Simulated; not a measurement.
With the unnamed program at the PBE level (PAW), GeS in the orthorhombic phase (Pnma; Ge on 4c, S on 4c) relaxes to a = 10.791 Å, b = 3.667 Å, c = 4.458 Å. Ge has 3 nearest neighbours from 2.46 Å (trigonal pyramidal); S has 3 nearest neighbours from 2.46 Å (trigonal pyramidal). Against the elements it lies at -269 meV/atom, with no fitted shifts.

It is gapped at this level: 1.24 eV (direct). The valence maximum lies at Γ and the conduction minimum at Γ.

Measured, for comparison: gap (eV) 1.65 [room temperature; as given in M. J. van Setten, M. Giantomassi, X. Gonze et al., Physical review. B. (2017), arXiv:1709.07349] against 1.24 (no spin–orbit coupling). The calculation is for a static lattice.

The cell was relaxed with PBE under the symmetry of its start. A crystal of weakly bound layers computed without a dispersion correction: the cell and the soft elastic constants depend strongly on that. The references are the lowest solids computed at this level, not always the standard phases. Spin–orbit coupling is left out wherever it is not named.

Potentials: the earlier of the program's two PAW sets.
